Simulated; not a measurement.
For cubic perovskite KTaO3, PBEsol (plane waves, PAW) gives:

- lattice parameter a = 3.985 Å
- bulk modulus B0 = 203 GPa
- band gap at the measured cell = 2.13 eV

Question: What does Hartree–Fock (plane waves, PAW) give for the same quantities?

Answer: 
- lattice constant a: 3.992 Å (rises by 0.2 %)
- bulk modulus: 233 GPa (rises by 15 %)
- band gap at the measured cell: 11.95 eV (increases by 9.82 eV)

For comparison: bulk modulus 220 GPa (measured, temperature not stated, not corrected to a static lattice; as tabulated in Tinte et al. (1998), arXiv:cond-mat/9809379); band gap 3.64 eV (measured, temperature not stated, no zero-point or thermal correction, indirect; as tabulated in Himmetoglu and Janotti (2016), arXiv:1601.06205).

Changes are worked out from the printed values.

Unless a cell is named, each level is at its own relaxed cell (PBEsol 12.66, Hartree–Fock 12.72 Å³/atom).

Levels without +SOC leave out spin–orbit coupling, which shifts energies and cells of such heavy elements.

Levels without +SOC have no spin–orbit coupling; where heavier elements are present it shifts gaps, mostly down, and can invert bands. Density-functional gaps are differences of (generalised) Kohn–Sham levels.

The program's density-functional and Hartree–Fock values are scalar-relativistic unless marked +SOC, with PAW data made under PBE.
